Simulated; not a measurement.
# CHP (singlet): one geometry, many settings at scale of all distances = 1.480, part 2 of 2

Gaussian basis; the settings change from run to run. The steps go on from the part before.

## Step 6: CCSDT(Q) on UHF/6-31G

in.yaml reads:

```yaml
crystal:
  periodic: [false, false, false]
  atoms:
    - {symbol: C, position_ang: [0.000000, 0.000000, 0.225552]}
    - {symbol: P, position_ang: [0.000000, 0.000000, -2.039736]}
    - {symbol: H, position_ang: [0.000000, 0.000000, 1.814184]}
basis:
  gaussian: {orbitals: 6-31G}
magnetization: {spin_polarized: true, initial_magnetization: 0}
correlation: {method: ccsdt_q, electrons: outside_noble_gas}
scf: {lower_state_search: full}
output: {forces: true}
```

On the command line:

```sh
dft run in.yaml --threads 1 --pin off --events-out ev --progress --plain --max-ram 2393MiB
```

What it wrote:

```text
Functional definition: HF
  name "HF"
  cite "Fock, Z. Phys. 61, 126 (1930) doi:10.1007/BF01340294"
  parent pbe
  exchange = exact_x
  correlation = 0
494 factors; integrals over basis functions are off by at most 5.5e-8 eV
mean field evaluation 1: about -10304.0364 eV, gradient 1.8e1 eV
mean field evaluation 2: about -10304.0369 eV, gradient 1.8e1 eV
mean field evaluation 4: about -10306.6980 eV, gradient 2.4e0 eV
mean field evaluation 8: about -10306.7965 eV, gradient 2.8e-1 eV
mean field evaluation 16: about -10306.7976 eV, gradient 5.7e-4 eV
mean field evaluation 32: about -10310.7506 eV, gradient 7.4e-2 eV
mean field evaluation 64: about -10306.7976 eV, gradient 2.0e-6 eV
mean field evaluation 96: about -10308.2637 eV, gradient 2.0e-6 eV
mean field evaluation 128: about -10310.6505 eV, gradient 1.2e0 eV
mean field evaluation 160: about -10305.5761 eV, gradient 1.8e0 eV
mean field evaluation 192: about -10308.5417 eV, gradient 1.4e-4 eV
mean field evaluation 224: about -10308.2110 eV, gradient 3.3e-1 eV
mean field evaluation 256: about -10308.9053 eV, gradient 9.4e-1 eV
mean field evaluation 288: about -10307.9840 eV, gradient 5.5e0 eV
mean field evaluation 320: about -10307.8655 eV, gradient 2.0e0 eV
mean field evaluation 352: about -10307.5774 eV, gradient 7.3e-1 eV
mean field evaluation 384: about -10307.0302 eV, gradient 3.6e0 eV
mean field evaluation 416: about -10307.7073 eV, gradient 4.4e0 eV
mean field evaluation 448: about -10307.9868 eV, gradient 5.9e-2 eV
mean field evaluation 480: about -10308.7492 eV, gradient 2.8e-4 eV
mean field evaluation 512: about -10307.3421 eV, gradient 4.3e0 eV
mean field evaluation 544: about -10308.7375 eV, gradient 1.2e0 eV
mean field evaluation 576: about -10307.7582 eV, gradient 9.3e-2 eV
mean field evaluation 608: about -10308.5902 eV, gradient 2.5e0 eV
mean field evaluation 640: about -10306.7976 eV, gradient 2.0e-6 eV
mean field -10310.75068253 eV, -378.9130987052 hartree, gradient 2.9e-6 eV, S^2 2.211495; 20 other end points of the search recorded, 0 dependent functions left out
determinant -10310.75068253 eV, -378.9130987052 hartree, with singles and doubles -10314.01162605 eV, -379.0329361690 hartree
determinant -10308.84023864 eV, -378.8428911873 hartree, with singles and doubles -10313.36520854 eV, -379.0091807637 hartree
determinant -10308.74919381 eV, -378.8395453514 hartree, with singles and doubles -10313.44654742 eV, -379.0121699125 hartree
determinant -10308.68297555 eV, -378.8371118751 hartree, with singles and doubles -10312.89062157 eV, -378.9917400145 hartree
determinant -10308.54174629 eV, -378.8319217958 hartree, with singles and doubles -10311.75244685 eV, -378.9499128649 hartree
determinant -10308.34790813 eV, -378.8247983746 hartree, with singles and doubles -10311.64697575 eV, -378.9460368733 hartree
determinant -10308.26372647 eV, -378.8217047556 hartree, with singles and doubles -10311.86649550 eV, -378.9541040757 hartree
determinant -10307.98745790 eV, -378.8115520731 hartree, with singles and doubles -10311.55668841 eV, -378.9427188750 hartree
determinant -10307.98158632 eV, -378.8113362964 hartree, with singles and doubles -10311.01496596 eV, -378.9228109419 hartree
determinant -10306.79761447 eV, -378.7678261333 hartree, with singles and doubles -10313.74850872 eV, -379.0232667856 hartree
6 core orbitals not correlated: weight in the atoms' cores, before any rotation towards them, 1.000 or more for the frozen orbitals, at most 0.000 for the correlated occupied ones
reference -10310.75068253 eV, -378.9130987052 hartree; 5, 5 occupied and 13, 13 virtual orbitals, 494 factors
second order -2.12496609 eV of doubles, -0.00000000 eV of singles
cycle   1  -2.56140473 eV  change   -4.4e-1 eV  update   9.6e-2
cycle   2  -2.99299334 eV  change   -4.3e-1 eV  update   6.2e-2
cycle   3  -3.21255351 eV  change   -2.2e-1 eV  update   4.8e-2
cycle   4  -3.34326861 eV  change   -1.3e-1 eV  update   3.3e-2
cycle   5  -3.42278751 eV  change   -8.0e-2 eV  update   2.2e-2
cycle   6  -3.46457889 eV  change   -4.2e-2 eV  update   1.7e-2
cycle   7  -3.49224483 eV  change   -2.8e-2 eV  update   1.5e-2
cycle   8  -3.54612845 eV  change   -5.4e-2 eV  update   1.3e-2
cycle   9  -3.61304425 eV  change   -6.7e-2 eV  update   1.1e-2
cycle  10  -3.65349392 eV  change   -4.0e-2 eV  update   8.0e-3
cycle  11  -3.68682618 eV  change   -3.3e-2 eV  update   5.6e-3
cycle  12  -3.71369002 eV  change   -2.7e-2 eV  update   3.7e-3
cycle  13  -3.72108239 eV  change   -7.4e-3 eV  update   2.1e-3
cycle  14  -3.72586485 eV  change   -4.8e-3 eV  update   1.2e-3
cycle  15  -3.72577076 eV  change    9.4e-5 eV  update   6.8e-4
cycle  16  -3.72532664 eV  change    4.4e-4 eV  update   4.0e-4
cycle  17  -3.72556702 eV  change   -2.4e-4 eV  update   2.2e-4
cycle  18  -3.72574408 eV  change   -1.8e-4 eV  update   1.4e-4
cycle  19  -3.72594537 eV  change   -2.0e-4 eV  update   8.7e-5
cycle  20  -3.72592618 eV  change    1.9e-5 eV  update   5.0e-5
cycle  21  -3.72583983 eV  change    8.6e-5 eV  update   3.2e-5
cycle  22  -3.72576910 eV  change    7.1e-5 eV  update   2.0e-5
cycle  23  -3.72571792 eV  change    5.1e-5 eV  update   1.3e-5
cycle  24  -3.72568029 eV  change    3.8e-5 eV  update   8.2e-6
cycle  25  -3.72567219 eV  change    8.1e-6 eV  update   4.9e-6
cycle  26  -3.72567089 eV  change    1.3e-6 eV  update   3.5e-6
cycle  27  -3.72567041 eV  change    4.9e-7 eV  update   2.5e-6
cycle  28  -3.72567152 eV  change   -1.1e-6 eV  update   2.0e-6
cycle  29  -3.72567428 eV  change   -2.8e-6 eV  update   1.5e-6
cycle  30  -3.72567783 eV  change   -3.6e-6 eV  update   1.3e-6
cycle  31  -3.72568352 eV  change   -5.7e-6 eV  update   1.0e-6
cycle  32  -3.72568725 eV  change   -3.7e-6 eV  update   7.3e-7
cycle  33  -3.72568905 eV  change   -1.8e-6 eV  update   4.7e-7
cycle  34  -3.72569013 eV  change   -1.1e-6 eV  update   3.2e-7
cycle  35  -3.72569061 eV  change   -4.7e-7 eV  update   2.2e-7
cycle  36  -3.72569085 eV  change   -2.4e-7 eV  update   1.3e-7
perturbative correction -0.06108322 eV, -0.0022447668 hartree
WARN: the results are in doubt because among natural orbitals full CI differs from the method by -0.146 eV
the calculation of the forces begins
Total energy: -10314.53745659 eV, -379.0522600853 hartree
Atom 0 at     0.000000     0.000000     0.225552 Å, force    -0.000000     0.000000    -1.070895 eV/Å
Atom 1 at     0.000000     0.000000    -2.039736 Å, force     0.000000    -0.000000     5.074441 eV/Å
Atom 2 at     0.000000     0.000000     1.814184 Å, force    -0.000000     0.000000    -4.003546 eV/Å
Dipole moment:    -0.000000     0.000000     0.004495 e Å
In doubt: among natural orbitals full CI differs from the method by -0.146 eV
```

Run time: 20 s. Hardware: 1 thread of Arm Neoverse V1, shared host.

From the report: ⟨S²⟩ of the determinant 2.211 (pure singlet: 0.00); correlation -3.7868 eV; T1 0.119; largest double amplitude 0.31. The determinant is far from a pure spin state, so its energy mixes those of several spin states (harmless only where they are near-degenerate, as at dissociation). Mind the lines of doubt at the end of the log.

## Step 7: NEVPT4(SD)(4,8)/6-31G

in.yaml reads:

```yaml
crystal:
  periodic: [false, false, false]
  atoms:
    - {symbol: C, position_ang: [0.000000, 0.000000, 0.225552]}
    - {symbol: P, position_ang: [0.000000, 0.000000, -2.039736]}
    - {symbol: H, position_ang: [0.000000, 0.000000, 1.814184]}
basis:
  gaussian: {orbitals: 6-31G, point_charges: [{charge: -0.50, position_ang: [4.722, -0.708, -0.405]}]}
correlation: {method: fic_nevpt4_sd, electrons: valence, active_space: {window: {electrons: 4, orbitals: 8}}}
accuracy: high
scf: {lower_state_search: off}
```

Launched as before.

What it wrote:

```text
Functional definition: HF
  name "HF"
  cite "Fock, Z. Phys. 61, 126 (1930) doi:10.1007/BF01340294"
  parent pbe
  exchange = exact_x
  correlation = 0
these checks for a lower state are left out or cut short: stability, starts, cluster_reference, orbital_swaps, neighbouring_geometries, increment
505 factors; integrals over basis functions are off by at most 2.9e-9 eV
mean field evaluation 1: about -10303.7968 eV, gradient 2.6e1 eV
mean field evaluation 2: about -10303.7974 eV, gradient 2.6e1 eV
mean field evaluation 4: about -10306.6568 eV, gradient 3.6e0 eV
mean field evaluation 8: about -10306.7625 eV, gradient 7.5e-2 eV
mean field evaluation 16: about -10307.0461 eV, gradient 1.2e-1 eV
mean field evaluation 32: about -10307.0456 eV, gradient 2.7e-8 eV
mean field -10307.04564741 eV, -378.7769411759 hartree, gradient 3.7e-8 eV, S^2 0.000000; 0 other end points of the search recorded, 0 dependent functions left out
reference -10307.04564741 eV, -378.7769411759 hartree; 11, 11 occupied and 13, 13 virtual orbitals, 505 factors
state -10310.71364285 eV, -378.9117375218 hartree
state -10310.71364285 eV, -378.9117375218 hartree; corrected -10314.34613498 eV, -379.0452291457 hartree
Total energy: -10314.34613498 eV, -379.0452291457 hartree
Checks for a lower state left out: stability, starts, cluster_reference, orbital_swaps, neighbouring_geometries, increment
```

It took 2.4 s on 1 thread of Arm Neoverse V1, shared host; peak memory 0.26 GiB.

From the report: 784 determinants; active occupations 1.62, 1.61, 0.38, 0.38, 0.00, 0.00, 0.00, 0.00.

## Step 8: NEVPT2(6,6)/6-31G

in.yaml reads:

```yaml
crystal:
  periodic: [false, false, false]
  atoms:
    - {symbol: C, position_ang: [0.000000, 0.000000, 0.225552]}
    - {symbol: P, position_ang: [0.000000, 0.000000, -2.039736]}
    - {symbol: H, position_ang: [0.000000, 0.000000, 1.814184]}
basis:
  gaussian: {orbitals: 6-31G}
correlation: {method: sc_nevpt2, electrons: outside_noble_gas, active_space: {window: {electrons: 6, orbitals: 6}}}
```

Launched as before.

What it wrote:

```text
Functional definition: HF
  name "HF"
  cite "Fock, Z. Phys. 61, 126 (1930) doi:10.1007/BF01340294"
  parent pbe
  exchange = exact_x
  correlation = 0
299 factors; integrals over basis functions are off by at most 3.2e-4 eV
mean field evaluation 1: about -10304.0364 eV, gradient 2.6e1 eV
mean field evaluation 2: about -10304.0368 eV, gradient 2.6e1 eV
mean field evaluation 4: about -10306.6979 eV, gradient 3.4e0 eV
mean field evaluation 8: about -10306.7977 eV, gradient 6.3e-2 eV
mean field evaluation 16: about -10306.7975 eV, gradient 2.0e-5 eV
mean field evaluation 32: about -10307.0746 eV, gradient 7.1e-2 eV
mean field evaluation 64: about -10302.8104 eV, gradient 2.0e-6 eV
mean field evaluation 96: about -10303.7884 eV, gradient 3.9e0 eV
mean field -10307.07483116 eV, -378.7780136589 hartree, gradient 1.3e-6 eV, S^2 0.000000; 8 other end points of the search recorded, 0 dependent functions left out; unrestricted orbitals would lower it
reference -10307.07483116 eV, -378.7780136589 hartree; 11, 11 occupied and 13, 13 virtual orbitals, 299 factors
state -10311.96770529 eV, -378.9578234665 hartree
state -10311.96770529 eV, -378.9578234665 hartree; corrected -10313.78150909 eV, -379.0244795270 hartree
Total energy: -10313.78150909 eV, -379.0244795270 hartree
```

Wall time 0.57 s (1 thread of Arm Neoverse V1, shared host).

From the report: 112 determinants; active occupations 1.87, 1.61, 1.61, 0.39, 0.39, 0.13.

## Step 9: MRCISD+Q(2,7)/6-31G

in.yaml, as its differences from that of step 8:

```diff
@@ -8,2 +8,2 @@
   gaussian: {orbitals: 6-31G}
-correlation: {method: sc_nevpt2, electrons: outside_noble_gas, active_space: {window: {electrons: 6, orbitals: 6}}}
+correlation: {method: fic_mrcisd_q, electrons: outside_noble_gas, active_space: {window: {electrons: 2, orbitals: 7}}}
```

Same command.

What it wrote:

```text
Functional definition: HF
  name "HF"
  cite "Fock, Z. Phys. 61, 126 (1930) doi:10.1007/BF01340294"
  parent pbe
  exchange = exact_x
  correlation = 0
299 factors; integrals over basis functions are off by at most 3.2e-4 eV
mean field evaluation 1: about -10304.0364 eV, gradient 2.6e1 eV
mean field evaluation 2: about -10304.0368 eV, gradient 2.6e1 eV
mean field evaluation 4: about -10306.6979 eV, gradient 3.4e0 eV
mean field evaluation 8: about -10306.7977 eV, gradient 6.3e-2 eV
mean field evaluation 16: about -10306.7975 eV, gradient 2.0e-5 eV
mean field evaluation 32: about -10307.0746 eV, gradient 7.1e-2 eV
mean field evaluation 64: about -10302.8104 eV, gradient 2.0e-6 eV
mean field evaluation 96: about -10303.7884 eV, gradient 3.9e0 eV
mean field -10307.07483116 eV, -378.7780136589 hartree, gradient 1.3e-6 eV, S^2 0.000000; 8 other end points of the search recorded, 0 dependent functions left out; unrestricted orbitals would lower it
reference -10307.07483116 eV, -378.7780136589 hartree; 11, 11 occupied and 13, 13 virtual orbitals, 299 factors
state -10309.12210179 eV, -378.8532494669 hartree
contracted CI cycle   1: correlation 0.00000000 eV, 0.0000000000 hartree, residual 1.18e1 eV
contracted CI cycle   2: correlation -3.31432028 eV, -0.1217990237 hartree, residual 3.79e0 eV
contracted CI cycle   3: correlation -3.85737625 eV, -0.1417559624 hartree, residual 2.06e0 eV
contracted CI cycle   4: correlation -4.01064358 eV, -0.1473884331 hartree, residual 1.13e0 eV
contracted CI cycle   5: correlation -4.06524395 eV, -0.1493949595 hartree, residual 6.46e-1 eV
contracted CI cycle   6: correlation -4.07844355 eV, -0.1498800358 hartree, residual 2.54e-1 eV
contracted CI cycle   7: correlation -4.08044136 eV, -0.1499534541 hartree, residual 9.58e-2 eV
contracted CI cycle   8: correlation -4.08073192 eV, -0.1499641320 hartree, residual 3.75e-2 eV
contracted CI cycle   9: correlation -4.08077870 eV, -0.1499658510 hartree, residual 1.67e-2 eV
contracted CI cycle  10: correlation -4.08078834 eV, -0.1499662053 hartree, residual 7.82e-3 eV
contracted CI cycle  11: correlation -4.08079037 eV, -0.1499662799 hartree, residual 3.25e-3 eV
contracted CI cycle  12: correlation -4.08079072 eV, -0.1499662928 hartree, residual 1.38e-3 eV
contracted CI cycle  13: correlation -4.08079078 eV, -0.1499662951 hartree, residual 5.56e-4 eV
contracted CI cycle  14: correlation -4.08079079 eV, -0.1499662954 hartree, residual 2.28e-4 eV
contracted CI cycle  15: correlation -4.08079079 eV, -0.1499662955 hartree, residual 8.64e-5 eV
state -10309.12210179 eV, -378.8532494669 hartree; corrected -10314.40319817 eV, -379.0473261791 hartree
WARN: 2 active orbitals are nearly empty or full. The corrections depend on them more than the energy does, and are more stable in an active space without them
Total energy: -10314.40319817 eV, -379.0473261791 hartree
```

It took 5.5 s on 1 thread of Arm Neoverse V1, shared host.

From the report: 29 determinants; active occupations 1.52, 0.48, 0.00, 0.00, 0.00, 0.00, 0.00. The report marks this result as in doubt.

## Step 10: MP2 on UHF/6-31G

in.yaml, as its differences from that of step 9:

```diff
@@ -8,2 +8,5 @@
   gaussian: {orbitals: 6-31G}
-correlation: {method: fic_mrcisd_q, electrons: outside_noble_gas, active_space: {window: {electrons: 2, orbitals: 7}}}
+magnetization: {spin_polarized: true, initial_magnetization: 0}
+correlation: {method: mp2, electrons: all}
+scf: {lower_state_search: off}
+output: {forces: true}
```

The command is unchanged.

What it wrote:

```text
Functional definition: HF
  name "HF"
  cite "Fock, Z. Phys. 61, 126 (1930) doi:10.1007/BF01340294"
  parent pbe
  exchange = exact_x
  correlation = 0
these checks for a lower state are left out or cut short: starts, cluster_reference, orbital_swaps, neighbouring_geometries, increment
299 factors; integrals over basis functions are off by at most 3.2e-4 eV
mean field evaluation 1: about -10304.0364 eV, gradient 1.8e1 eV
mean field evaluation 2: about -10304.0368 eV, gradient 1.8e1 eV
mean field evaluation 4: about -10306.6979 eV, gradient 2.4e0 eV
mean field evaluation 8: about -10306.7963 eV, gradient 2.8e-1 eV
mean field evaluation 16: about -10306.7975 eV, gradient 5.7e-4 eV
mean field evaluation 32: about -10310.7506 eV, gradient 9.2e-3 eV
mean field -10310.75062535 eV, -378.9130966039 hartree, gradient 2.3e-6 eV, S^2 2.211461; 0 other end points of the search recorded, 0 dependent functions left out
reference -10310.75062535 eV, -378.9130966039 hartree; 11, 11 occupied and 13, 13 virtual orbitals, 299 factors
second order -2.24497359 eV of doubles, -0.00000000 eV of singles
the calculation of the forces begins
Total energy: -10312.99559894 eV, -378.9955978615 hartree
Atom 0 at     0.000000     0.000000     0.225552 Å, force     0.000000    -0.000000     0.304600 eV/Å
Atom 1 at     0.000000     0.000000    -2.039736 Å, force    -0.000000     0.000000     6.323107 eV/Å
Atom 2 at     0.000000     0.000000     1.814184 Å, force    -0.000000     0.000000    -6.627708 eV/Å
Dipole moment:     0.000000     0.000000    -0.148023 e Å
Checks for a lower state left out: starts, cluster_reference, orbital_swaps, neighbouring_geometries, increment
```

It took 0.3 s on 1 thread of Arm Neoverse V1, shared host.

From the report: ⟨S²⟩ of the determinant 2.211 (pure singlet: 0.00). The determinant is far from a pure spin state, so its energy mixes those of several spin states (harmless only where they are near-degenerate, as at dissociation).

## Step 11: The runs in one table

Where basis and cores are those of an earlier FCI/6-31G run (-10314.6423 eV), and the state is the same kind, the miss against it is given. † marks a result that the program doubts.

```tsv
level	correlated	functions	energy (eV)	from FCI (meV)	time
CCSDT(Q) on RHF/6-31G (beside a point charge) †	outside noble gas	24	-10315.0253		0.69 s
CASSCF(4,9)/6-31G*		36	-10311.0998		8.5 s
BCCD on RHF/6-31G †	valence	24	-10313.8308	811.5	1.8 s
BCCD on RHF/def2-SVPD	outside noble gas	52	-10313.2323		5 s
CCSDT(Q) on UHF/6-31G †	outside noble gas	24	-10314.5375	104.8	20 s
NEVPT4(SD)(4,8)/6-31G (beside a point charge)	valence	24	-10314.3461		2.4 s
NEVPT2(6,6)/6-31G	outside noble gas	24	-10313.7815	860.8	0.57 s
MRCISD+Q(2,7)/6-31G †	outside noble gas	24	-10314.4032	239.1	5.5 s
MP2 on UHF/6-31G	all	24	-10312.9956		0.3 s
```

## Step 12: Summary of results

The summary covers parts 1 to 2.

| quantity | value |
| --- | --- |
| runs | 9 |
| quickest | MP2 on UHF/6-31G, 0.3 s |
| slowest | CCSDT(Q) on UHF/6-31G †, 20 s |

Total energies in different bases, with other cores or another treatment of relativity can't be set against each other. CCSDT(Q) on UHF/6-31G † took 67 times as long as MP2 on UHF/6-31G; the jobs differ in more than the method. Among the correlated runs with a miss given, it spans +105 to +861 meV.
